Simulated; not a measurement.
**AlH2O (quartet): PBE, r2SCAN, PBE0, B3LYP, wB97M-V, B2PLYP over vertical spin and charge gaps, 6-31G**

How well do these functionals follow the top wave-function level for AlH2O (quartet) over vertical spin and charge gaps?

Method: 6-31G, all electrons in the functionals, frozen cores in the correlation of double hybrids and RPA; program: unnamed code, Gaussian basis.

To be run: PBE, r2SCAN, PBE0, B3LYP, wB97M-V, B2PLYP, at charge 0, quartet; charge 0, doublet; charge 0, sextet; charge 1, triplet; charge 1, quintet.

17 further runs of the same task are left out: 12 for a known fault of the program, 5 set aside as unsound or not needed.

**1. What is computed**

The geometry is a PBE0/def2-TZVP stationary point (not a proven minimum).

4 atoms, charge 0, spin multiplicity 4.

Atoms are counted from 1 here; the program's logs count them from 0.

Bond lengths: Al1–O2 1.747 Å, Al1–H3 1.777 Å, Al1–H4 1.777 Å. Angles: O2–Al1–H3 65.9°, O2–Al1–H4 65.9°, H3–Al1–H4 131.8°.

No dispersion term is added; wB97M-V holds VV10 nonlocal correlation. B3LYP takes the VWN-RPA correlation.

The geometry shown and the zero of energy belong to the point charge 0, quartet. The yardstick, FCI, and other wave-function levels (R restricted, U unrestricted, valence and pair active spaces) come from earlier runs.

**2. PBE, charge 0, quartet**

The input, in.yaml:

```yaml
crystal:
  periodic: [false, false, false]
  atoms:
    - {symbol: Al, position_ang: [0.000000, 0.000000, 0.653528]}
    - {symbol: O, position_ang: [0.000000, 0.000000, -1.093006]}
    - {symbol: H, position_ang: [0.000000, -1.622098, -0.072304]}
    - {symbol: H, position_ang: [0.000000, 1.622098, -0.072304]}
basis:
  gaussian: {orbitals: 6-31G}
magnetization: {spin_polarized: true, initial_magnetization: 3}
hamiltonian: {xc: {name: PBE}}
output: {orbitals: {seedname: orbitals}}
```

Run with:

```console
> dft run in.yaml --threads 1 --pin off --events-out ev --progress --plain --max-ram 4096MiB --backend cpu
```

Log, cut to the lines that bear on the results:

```text
Functional definition: PBE
  name "PBE"
  cite "Perdew, Burke & Ernzerhof, Phys. Rev. Lett. 77, 3865 (1996) doi:10.1103/PhysRevLett.77.3865"
  parent pbe
[...]
277 factors; integrals over basis functions are off by at most 2.1e-4 eV
[...]
mean field -8663.43272109 eV, -318.3752802145 hartree, gradient 1.2e-5 eV, S^2 3.758294; 4 other end points of the search recorded, 0 dependent functions left out
reference -8663.43276099 eV, -318.3752816808 hartree; 13, 10 occupied and 13, 16 virtual orbitals, 277 factors
Total energy: -8663.43276099 eV, -318.3752816808 hartree
```

Wall time 1.1 s (1 thread of AMD EPYC 7R13, shared host).

From the report: ⟨S²⟩ of the determinant 3.758 (pure quartet: 3.75).

**3. PBE, charge 0, doublet**

in.yaml, as its differences from that of step 2:

```diff
@@ -9,3 +9,3 @@
   gaussian: {orbitals: 6-31G}
-magnetization: {spin_polarized: true, initial_magnetization: 3}
+magnetization: {spin_polarized: true, initial_magnetization: 1}
 hamiltonian: {xc: {name: PBE}}
```

The command is unchanged.

Log, cut to the lines that bear on the results:

```text
Functional definition: PBE
  name "PBE"
  cite "Perdew, Burke & Ernzerhof, Phys. Rev. Lett. 77, 3865 (1996) doi:10.1103/PhysRevLett.77.3865"
  parent pbe
[...]
277 factors; integrals over basis functions are off by at most 2.1e-4 eV
[...]
mean field -8664.89354715 eV, -318.4289645820 hartree, gradient 8.4e-6 eV, S^2 0.790452; 7 other end points of the search recorded, 0 dependent functions left out
reference -8664.89358421 eV, -318.4289659438 hartree; 12, 11 occupied and 14, 15 virtual orbitals, 277 factors
Total energy: -8664.89358421 eV, -318.4289659438 hartree
```

It took 1.6 s on 1 thread of AMD EPYC 7R13, shared host.

From the report: ⟨S²⟩ of the determinant 0.790 (pure doublet: 0.75).

From charge 0, quartet: -140.9 kJ/mol.

**4. PBE, charge 0, sextet**

in.yaml, as its differences from that of step 3:

```diff
@@ -9,3 +9,3 @@
   gaussian: {orbitals: 6-31G}
-magnetization: {spin_polarized: true, initial_magnetization: 1}
+magnetization: {spin_polarized: true, initial_magnetization: 5}
 hamiltonian: {xc: {name: PBE}}
```

The command is unchanged.

Log, cut to the lines that bear on the results:

```text
Functional definition: PBE
  name "PBE"
  cite "Perdew, Burke & Ernzerhof, Phys. Rev. Lett. 77, 3865 (1996) doi:10.1103/PhysRevLett.77.3865"
  parent pbe
[...]
277 factors; integrals over basis functions are off by at most 2.1e-4 eV
[...]
mean field -8658.88220122 eV, -318.2080516938 hartree, gradient 3.0e-5 eV, S^2 8.754292; 3 other end points of the search recorded, 0 dependent functions left out
reference -8658.88224264 eV, -318.2080532158 hartree; 14, 9 occupied and 12, 17 virtual orbitals, 277 factors
Total energy: -8658.88224264 eV, -318.2080532158 hartree
```

Wall time 1 s (1 thread of AMD EPYC 7R13, shared host).

From the report: ⟨S²⟩ of the determinant 8.754 (pure sextet: 8.75).

From charge 0, quartet: +439.1 kJ/mol.

**5. PBE, charge 1, triplet**

in.yaml, as its differences from that of step 4:

```diff
@@ -9,3 +9,4 @@
   gaussian: {orbitals: 6-31G}
-magnetization: {spin_polarized: true, initial_magnetization: 5}
+total_charge: 1
+magnetization: {spin_polarized: true, initial_magnetization: 2}
 hamiltonian: {xc: {name: PBE}}
```

The command is unchanged.

Log, cut to the lines that bear on the results:

```text
Functional definition: PBE
  name "PBE"
  cite "Perdew, Burke & Ernzerhof, Phys. Rev. Lett. 77, 3865 (1996) doi:10.1103/PhysRevLett.77.3865"
  parent pbe
[...]
277 factors; integrals over basis functions are off by at most 2.1e-4 eV
[...]
mean field -8655.28340621 eV, -318.0757984165 hartree, gradient 6.2e-6 eV, S^2 2.006847; 10 other end points of the search recorded, 0 dependent functions left out
reference -8655.28344603 eV, -318.0757998797 hartree; 12, 10 occupied and 14, 16 virtual orbitals, 277 factors
Total energy: -8655.28344603 eV, -318.0757998797 hartree
```

Wall time 2.4 s (1 thread of AMD EPYC 7R13, shared host).

From the report: ⟨S²⟩ of the determinant 2.007 (pure triplet: 2.00).

From charge 0, quartet: +786.3 kJ/mol.

**6. PBE, charge 1, quintet**

in.yaml, as its differences from that of step 5:

```diff
@@ -10,3 +10,3 @@
 total_charge: 1
-magnetization: {spin_polarized: true, initial_magnetization: 2}
+magnetization: {spin_polarized: true, initial_magnetization: 4}
 hamiltonian: {xc: {name: PBE}}
```

The command is unchanged.

Log, cut to the lines that bear on the results:

```text
Functional definition: PBE
  name "PBE"
  cite "Perdew, Burke & Ernzerhof, Phys. Rev. Lett. 77, 3865 (1996) doi:10.1103/PhysRevLett.77.3865"
  parent pbe
[...]
277 factors; integrals over basis functions are off by at most 2.1e-4 eV
[...]
mean field -8652.37373149 eV, -317.9688698426 hartree, gradient 5.0e-5 eV, S^2 6.006665; 4 other end points of the search recorded, 0 dependent functions left out
reference -8652.37377171 eV, -317.9688713209 hartree; 13, 9 occupied and 13, 17 virtual orbitals, 277 factors
Total energy: -8652.37377171 eV, -317.9688713209 hartree
```

Wall time 0.97 s (1 thread of AMD EPYC 7R13, shared host).

From the report: ⟨S²⟩ of the determinant 6.007 (pure quintet: 6.00).

From charge 0, quartet: +1067.0 kJ/mol.

**7. r2SCAN, charge 0, quartet**

in.yaml, as its differences from that of step 6:

```diff
@@ -9,5 +9,3 @@
   gaussian: {orbitals: 6-31G}
-total_charge: 1
-magnetization: {spin_polarized: true, initial_magnetization: 4}
-hamiltonian: {xc: {name: PBE}}
-output: {orbitals: {seedname: orbitals}}
+magnetization: {spin_polarized: true, initial_magnetization: 3}
+hamiltonian: {xc: {name: r2SCAN}}
```

Same command.

Log, cut to the lines that bear on the results:

```text
Functional definition: r2SCAN
  name "r2SCAN"
  cite "Furness, Kaplan, Ning, Perdew & Sun, J. Phys. Chem. Lett. 11, 8208 (2020) doi:10.1021/acs.jpclett.0c02405"
  cite "Furness, Kaplan, Ning, Perdew & Sun, J. Phys. Chem. Lett. 11, 9248 (2020) doi:10.1021/acs.jpclett.0c03077"
  parent r2scan
[...]
277 factors; integrals over basis functions are off by at most 2.1e-4 eV
[...]
mean field -8667.61589786 eV, -318.5290091252 hartree, gradient 2.4e-6 eV, S^2 3.770771; 4 other end points of the search recorded, 0 dependent functions left out
reference -8667.61591362 eV, -318.5290097044 hartree; 13, 10 occupied and 13, 16 virtual orbitals, 277 factors
Total energy: -8667.61591362 eV, -318.5290097044 hartree
```

Wall time 2.3 s (1 thread of AMD EPYC 7R13, shared host).

From the report: ⟨S²⟩ of the determinant 3.771 (pure quartet: 3.75).

**8. r2SCAN, charge 0, doublet**

in.yaml, as its differences from that of step 7:

```diff
@@ -9,3 +9,4 @@
   gaussian: {orbitals: 6-31G}
-magnetization: {spin_polarized: true, initial_magnetization: 3}
+magnetization: {spin_polarized: true, initial_magnetization: 1}
 hamiltonian: {xc: {name: r2SCAN}}
+output: {forces: true}
```

Launched as before.

Log:

```text
Functional definition: r2SCAN
  name "r2SCAN"
  cite "Furness, Kaplan, Ning, Perdew & Sun, J. Phys. Chem. Lett. 11, 8208 (2020) doi:10.1021/acs.jpclett.0c02405"
  cite "Furness, Kaplan, Ning, Perdew & Sun, J. Phys. Chem. Lett. 11, 9248 (2020) doi:10.1021/acs.jpclett.0c03077"
  parent r2scan
  parameter k0 = 0.174
  parameter k1 = 0.065
  parameter a1 = 4.9479
  exchange = r2scan_x(k0 = k0, k1 = k1, a1 = a1)
  correlation = r2scan_c
277 factors; integrals over basis functions are off by at most 2.1e-4 eV
mean field evaluation 1: about -8656.8718 eV, gradient 4.8e1 eV
mean field evaluation 2: about -8480.5464 eV, gradient 1.1e2 eV
mean field evaluation 4: about -8667.4235 eV, gradient 1.0e1 eV
mean field evaluation 8: about -8668.9005 eV, gradient 1.2e-1 eV
mean field evaluation 16: about -8668.8979 eV, gradient 1.7e-3 eV
mean field evaluation 32: about -8668.6533 eV, gradient 1.4e0 eV
mean field -8668.89787020 eV, -318.5761207398 hartree, gradient 5.3e-6 eV, S^2 0.896329; 3 other end points of the search recorded, 0 dependent functions left out
the calculation of the forces begins
reference -8668.89788538 eV, -318.5761212977 hartree; 12, 11 occupied and 14, 15 virtual orbitals, 277 factors
Total energy: -8668.89788538 eV, -318.5761212977 hartree
Atom 0 at     0.000000     0.000000     0.653528 Å, force     0.000000    -0.000000    -1.112070 eV/Å
Atom 1 at     0.000000     0.000000    -1.093006 Å, force     0.000000     0.000000    -1.918288 eV/Å
Atom 2 at     0.000000    -1.622098    -0.072304 Å, force    -0.000000     0.365596     1.515179 eV/Å
Atom 3 at     0.000000     1.622098    -0.072304 Å, force    -0.000000    -0.365596     1.515179 eV/Å
Dipole moment:     0.000000    -0.000000     0.804069 e Å
```

It took 1.9 s on 1 thread of AMD EPYC 7R13, shared host.

From the report: ⟨S²⟩ of the determinant 0.896 (pure doublet: 0.75).

From charge 0, quartet: -123.7 kJ/mol.

**9. r2SCAN, charge 0, sextet**

in.yaml, as its differences from that of step 8:

```diff
@@ -9,4 +9,3 @@
   gaussian: {orbitals: 6-31G}
-magnetization: {spin_polarized: true, initial_magnetization: 1}
+magnetization: {spin_polarized: true, initial_magnetization: 5}
 hamiltonian: {xc: {name: r2SCAN}}
-output: {forces: true}
```

Same command.

Log, cut to the lines that bear on the results:

```text
Functional definition: r2SCAN
  name "r2SCAN"
  cite "Furness, Kaplan, Ning, Perdew & Sun, J. Phys. Chem. Lett. 11, 8208 (2020) doi:10.1021/acs.jpclett.0c02405"
  cite "Furness, Kaplan, Ning, Perdew & Sun, J. Phys. Chem. Lett. 11, 9248 (2020) doi:10.1021/acs.jpclett.0c03077"
  parent r2scan
[...]
277 factors; integrals over basis functions are off by at most 2.1e-4 eV
[...]
mean field -8663.37988605 eV, -318.3733385627 hartree, gradient 3.0e-5 eV, S^2 8.759856; 1 other end points of the search recorded, 0 dependent functions left out
reference -8663.37990263 eV, -318.3733391717 hartree; 14, 9 occupied and 12, 17 virtual orbitals, 277 factors
Total energy: -8663.37990263 eV, -318.3733391717 hartree
```

Run time: 1.3 s. Hardware: 1 thread of AMD EPYC 7R13, shared host.

From the report: ⟨S²⟩ of the determinant 8.760 (pure sextet: 8.75).

From charge 0, quartet: +408.7 kJ/mol.

**10. r2SCAN, charge 1, triplet**

in.yaml, as its differences from that of step 9:

```diff
@@ -9,3 +9,4 @@
   gaussian: {orbitals: 6-31G}
-magnetization: {spin_polarized: true, initial_magnetization: 5}
+total_charge: 1
+magnetization: {spin_polarized: true, initial_magnetization: 2}
 hamiltonian: {xc: {name: r2SCAN}}
```

Same command.

Log, cut to the lines that bear on the results:

```text
Functional definition: r2SCAN
  name "r2SCAN"
  cite "Furness, Kaplan, Ning, Perdew & Sun, J. Phys. Chem. Lett. 11, 8208 (2020) doi:10.1021/acs.jpclett.0c02405"
  cite "Furness, Kaplan, Ning, Perdew & Sun, J. Phys. Chem. Lett. 11, 9248 (2020) doi:10.1021/acs.jpclett.0c03077"
  parent r2scan
[...]
277 factors; integrals over basis functions are off by at most 2.1e-4 eV
[...]
mean field -8659.25205812 eV, -318.2216436842 hartree, gradient 2.2e-5 eV, S^2 2.015658; 5 other end points of the search recorded, 0 dependent functions left out
reference -8659.25207351 eV, -318.2216442496 hartree; 12, 10 occupied and 14, 16 virtual orbitals, 277 factors
Total energy: -8659.25207351 eV, -318.2216442496 hartree
```

Wall time 2.9 s (1 thread of AMD EPYC 7R13, shared host).

From the report: ⟨S²⟩ of the determinant 2.016 (pure triplet: 2.00).

From charge 0, quartet: +807.0 kJ/mol.

**11. r2SCAN, charge 1, quintet**

in.yaml, as its differences from that of step 10:

```diff
@@ -10,3 +10,4 @@
 total_charge: 1
-magnetization: {spin_polarized: true, initial_magnetization: 2}
+magnetization: {spin_polarized: true, initial_magnetization: 4}
 hamiltonian: {xc: {name: r2SCAN}}
+output: {forces: true}
```

The command is unchanged.

Log:

```text
Functional definition: r2SCAN
  name "r2SCAN"
  cite "Furness, Kaplan, Ning, Perdew & Sun, J. Phys. Chem. Lett. 11, 8208 (2020) doi:10.1021/acs.jpclett.0c02405"
  cite "Furness, Kaplan, Ning, Perdew & Sun, J. Phys. Chem. Lett. 11, 9248 (2020) doi:10.1021/acs.jpclett.0c03077"
  parent r2scan
  parameter k0 = 0.174
  parameter k1 = 0.065
  parameter a1 = 4.9479
  exchange = r2scan_x(k0 = k0, k1 = k1, a1 = a1)
  correlation = r2scan_c
277 factors; integrals over basis functions are off by at most 2.1e-4 eV
mean field evaluation 1: about -8646.3689 eV, gradient 4.7e1 eV
mean field evaluation 2: about -8536.3875 eV, gradient 1.1e2 eV
mean field evaluation 4: about -8656.5819 eV, gradient 5.7e0 eV
mean field evaluation 8: about -8656.7562 eV, gradient 4.2e-1 eV
mean field evaluation 16: about -8656.0713 eV, gradient 4.7e0 eV
mean field -8656.75726839 eV, -318.1299618525 hartree, gradient 2.0e-5 eV, S^2 6.013964; 1 other end points of the search recorded, 0 dependent functions left out
the calculation of the forces begins
reference -8656.75728475 eV, -318.1299624538 hartree; 13, 9 occupied and 13, 17 virtual orbitals, 277 factors
Total energy: -8656.75728475 eV, -318.1299624538 hartree
Atom 0 at     0.000000     0.000000     0.653528 Å, force     0.000000    -0.000000     5.916183 eV/Å
Atom 1 at     0.000000     0.000000    -1.093006 Å, force     0.000000     0.000000    -4.852210 eV/Å
Atom 2 at     0.000000    -1.622098    -0.072304 Å, force    -0.000000    -1.370680    -0.531987 eV/Å
Atom 3 at     0.000000     1.622098    -0.072304 Å, force     0.000000     1.370680    -0.531987 eV/Å
Dipole moment:     0.000000    -0.000000     0.544046 e Å
```

Wall time 1.4 s (1 thread of AMD EPYC 7R13, shared host).

From the report: ⟨S²⟩ of the determinant 6.014 (pure quintet: 6.00).

From charge 0, quartet: +1047.7 kJ/mol.

**12. PBE0, charge 0, quartet**

in.yaml, as its differences from that of step 11:

```diff
@@ -9,5 +9,4 @@
   gaussian: {orbitals: 6-31G}
-total_charge: 1
-magnetization: {spin_polarized: true, initial_magnetization: 4}
-hamiltonian: {xc: {name: r2SCAN}}
-output: {forces: true}
+magnetization: {spin_polarized: true, initial_magnetization: 3}
+hamiltonian: {xc: {name: PBE0}}
+output: {orbitals: {seedname: orbitals}}
```

Launched as before.

Log, cut to the lines that bear on the results:

```text
Functional definition: PBE0
  name "PBE0"
  cite "Adamo & Barone, J. Chem. Phys. 110, 6158 (1999) doi:10.1063/1.478522"
  cite "Perdew, Burke & Ernzerhof, Phys. Rev. Lett. 77, 3865 (1996) doi:10.1103/PhysRevLett.77.3865"
  parent pbe
[...]
277 factors; integrals over basis functions are off by at most 2.1e-4 eV
[...]
mean field -8663.74402910 eV, -318.3867205729 hartree, gradient 3.0e-5 eV, S^2 3.768545; 1 other end points of the search recorded, 0 dependent functions left out
reference -8663.74405854 eV, -318.3867216546 hartree; 13, 10 occupied and 13, 16 virtual orbitals, 277 factors
Total energy: -8663.74405854 eV, -318.3867216546 hartree
```

Run time: 0.79 s. Hardware: 1 thread of AMD EPYC 7R13, shared host.

From the report: ⟨S²⟩ of the determinant 3.769 (pure quartet: 3.75).

The fields below are evaluated on a grid from the run's orbitals.

Frontier orbitals at PBE0/6-31G (alpha spin), with the share of their density that lies nearest to each atom:

| orbital | energy (eV) | lies on |
| --- | --- | --- |
| HOMO | -5.93 | Al1 54 %; H3, H4 about 23 % each |
| LUMO | -1.90 | Al1 67 %; O2 12 %; H3, H4 about 11 % each |

ELF in a plane through or near 4 of the atoms.

Ten even steps from '0' (0.00) to '9' (1.00):
```
0000000000011221100000000000
0000000001367777631000000000
0000000013689999863100000000
0000000014799999974100000000
0000000014799999974100000000
0000000124764224664210000000
0000012334621331264332100000
0000589987605775167899850000
0002899999804764189999981000
0004999999931111399999994000
0003999999733443379999994000
0002999996257667526999991000
0000699851177237612589960000
0000034100278777620014310000
0000000000156776510000000000
0000000000023333200000000000
0000000000001111000000000000
0000000000000000000000000000
0000000000000000000000000000
0000000000000000000000000000
```
The map spans 8.4 Å across and 7.1 Å up, centred on the molecule. Atoms in the plane (x, y in Å): Al1 (0.0, 0.8), O2 (0.0, -0.9), H3 (-1.6, 0.1), H4 (1.6, 0.1).

log10 of the density (e/Å³) in the same plane.

Values, 10 rows by 14 columns:
```
-4.0 -4.0 -4.0 -3.6 -3.2 -2.8 -2.6 -2.5 -2.7 -3.0 -3.4 -3.9 -4.0 -4.0
-4.0 -4.0 -3.7 -3.1 -2.5 -2.1 -1.7 -1.6 -1.8 -2.3 -2.8 -3.4 -4.0 -4.0
-4.0 -4.0 -3.2 -2.6 -1.9 -1.4 -1.0 -0.9 -1.1 -1.6 -2.3 -2.9 -3.8 -4.0
-4.0 -3.6 -2.5 -1.8 -1.3 -0.9 -0.2  0.3 -0.6 -1.1 -1.5 -2.1 -3.2 -4.0
-4.0 -3.1 -1.9 -1.0 -0.4 -0.5  0.6  1.4 -0.3 -0.4 -0.7 -1.4 -2.6 -3.7
-4.0 -3.0 -1.8 -0.8 -0.1 -0.3 -0.3 -0.1 -0.5 -0.1 -0.4 -1.3 -2.5 -3.6
-4.0 -3.4 -2.2 -1.5 -1.1 -0.8  0.5  1.1  0.0 -1.0 -1.3 -1.9 -2.9 -4.0
-4.0 -4.0 -3.2 -2.6 -2.1 -1.3 -0.2  0.0 -0.6 -1.7 -2.4 -2.8 -3.8 -4.0
-4.0 -4.0 -4.0 -3.9 -3.4 -2.4 -1.7 -1.6 -1.9 -2.9 -3.7 -4.0 -4.0 -4.0
-4.0 -4.0 -4.0 -4.0 -4.0 -4.0 -3.5 -3.3 -3.7 -4.0 -4.0 -4.0 -4.0 -4.0
```
The map spans 8.4 Å across and 7.1 Å up, centred on the molecule. Atoms in the plane (x, y in Å): Al1 (0.0, 0.8), O2 (0.0, -0.9), H3 (-1.6, 0.1), H4 (1.6, 0.1).

On the surface of density 0.002 e/bohr³ the electrostatic potential runs from -1.24 V near O2 to 2.42 V near Al1.

The spin density lies nearest to O2 39 %; Al1 25 %; H3, H4 about 18 % each.

**13. PBE0, charge 0, doublet**

in.yaml, as its differences from that of step 12:

```diff
@@ -9,4 +9,4 @@
   gaussian: {orbitals: 6-31G}
-magnetization: {spin_polarized: true, initial_magnetization: 3}
+magnetization: {spin_polarized: true, initial_magnetization: 1}
 hamiltonian: {xc: {name: PBE0}}
-output: {orbitals: {seedname: orbitals}}
+output: {forces: true, orbitals: {seedname: orbitals}}
```

Same command.

Log:

```text
Functional definition: PBE0
  name "PBE0"
  cite "Adamo & Barone, J. Chem. Phys. 110, 6158 (1999) doi:10.1063/1.478522"
  cite "Perdew, Burke & Ernzerhof, Phys. Rev. Lett. 77, 3865 (1996) doi:10.1103/PhysRevLett.77.3865"
  parent pbe
  parameter a = 0.25
  parameter kappa = 0.804
  parameter beta = 0.06672455060314922
  exchange = (1 - a)*pbe_x(kappa = kappa, mu = beta*pi^2/3) + a*exact_x
  correlation = pbe_c(beta = beta)
277 factors; integrals over basis functions are off by at most 2.1e-4 eV
mean field evaluation 1: about -8654.1038 eV, gradient 4.6e1 eV
mean field evaluation 2: about -8492.1147 eV, gradient 1.1e2 eV
mean field evaluation 4: about -8664.8754 eV, gradient 5.0e0 eV
mean field evaluation 8: about -8665.1344 eV, gradient 2.0e-1 eV
mean field evaluation 16: about -8665.1374 eV, gradient 2.8e-3 eV
mean field evaluation 32: about -8663.8930 eV, gradient 5.6e0 eV
mean field -8665.13740891 eV, -318.4379263364 hartree, gradient 2.5e-5 eV, S^2 0.809607; 3 other end points of the search recorded, 0 dependent functions left out
the calculation of the forces begins
reference -8665.13743631 eV, -318.4379273432 hartree; 12, 11 occupied and 14, 15 virtual orbitals, 277 factors
Total energy: -8665.13743631 eV, -318.4379273432 hartree
Atom 0 at     0.000000     0.000000     0.653528 Å, force    -0.000000    -0.000000    -1.372261 eV/Å
Atom 1 at     0.000000     0.000000    -1.093006 Å, force    -0.000000     0.000000    -1.894275 eV/Å
Atom 2 at     0.000000    -1.622098    -0.072304 Å, force     0.000000     0.404395     1.633268 eV/Å
Atom 3 at     0.000000     1.622098    -0.072304 Å, force     0.000000    -0.404395     1.633268 eV/Å
Dipole moment:     0.000000    -0.000000     0.851326 e Å
```

Wall time 1.2 s (1 thread of AMD EPYC 7R13, shared host).

From the report: ⟨S²⟩ of the determinant 0.810 (pure doublet: 0.75).

From charge 0, quartet: -134.4 kJ/mol.

The fields below are evaluated on a grid from the run's orbitals.

Frontier orbitals at PBE0/6-31G (alpha spin), with the share of their density that lies nearest to each atom:

| orbital | energy (eV) | lies on |
| --- | --- | --- |
| HOMO | -7.27 | O2 44 %; H3, H4 about 24 % each; Al1 9 % |
| LUMO | -3.63 | Al1 55 %; H3, H4 about 22 % each |

ELF in a plane through or near 4 of the atoms.

Ten even steps from '0' (0.00) to '9' (1.00):
```
0000000000000000000000000000
0000000000012222100000000000
0000000001345665431000000000
0000000135778888765310000000
0000002467888778887642000000
0000147899962113699987410000
0000379999921331299999730000
0001899999805775199999981000
0002999999904764199999992000
0003999999921111399999993000
0003999999724554279999993000
0001899985147777425899981000
0000588741166236511478850000
0000012000268888620002200000
0000000000267887620000000000
0000000000145665410000000000
0000000000023433200000000000
0000000000000000000000000000
0000000000000000000000000000
0000000000000000000000000000
```
The map spans 8.4 Å across and 7.1 Å up, centred on the molecule. Atoms in the plane (x, y in Å): Al1 (0.0, 0.8), O2 (0.0, -0.9), H3 (-1.6, 0.1), H4 (1.6, 0.1).

On the surface of density 0.002 e/bohr³ the electrostatic potential runs from -2.39 V near O2 to 2.37 V near Al1.

The spin density lies nearest to O2 62 %; Al1 15 % (beta excess); H3, H4 about 12 % each.

(Continued in part 2 of 3.)
